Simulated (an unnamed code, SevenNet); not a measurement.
# Ladder of methods for the equilibrium lattice constant a of fcc Ag

Reference value: 4.062 Å (measured, static lattice: zero-point anharmonic expansion removed, our sources range from 4.056 to 4.063; as tabulated in Mejia-Rodriguez and Trickey (2018), arXiv:1807.09216).

| level (code) | value (Å) |
|---|---|
| SevenNet-0 | 4.167 |
| PBE (unnamed code) | (withheld) |
| rVV10 (unnamed code) | 4.167 |
| r²SCANh (unnamed code) | 4.108 |
| Hartree–Fock (unnamed code) | 4.466 |

**Question.** Fill in the missing entries.

**Answer.** 
- PBE (unnamed code), value (Å): 4.147

Errors against the reference: SevenNet-0 +2.58 %, PBE +2.09 %, rVV10 +2.58 %, r²SCANh +1.13 %, Hartree–Fock +9.95 %.

Of the ranked levels r²SCANh (+1.13 %) comes nearest. Farthest off among them: Hartree–Fock (+9.95 %). No ranked level lands within 0.3 %. Even the nearest is off by 1.13 %. All 5 levels lie above the reference.

Hartree–Fock: the lattice constant is almost a tenth larger than the measured one, in the same fcc structure. Hartree–Fock leaves out electron correlation, which adds much to the binding of silver. Cutoffs and k meshes differ between the levels. The unnamed code's density-functional and Hartree–Fock values are scalar-relativistic unless marked +SOC, with PAW data made under PBE.

Machine-learned potentials (SevenNet-0) are trained on DFT data: a solid inside that data is no test of them.

Differences are worked out from the printed values.
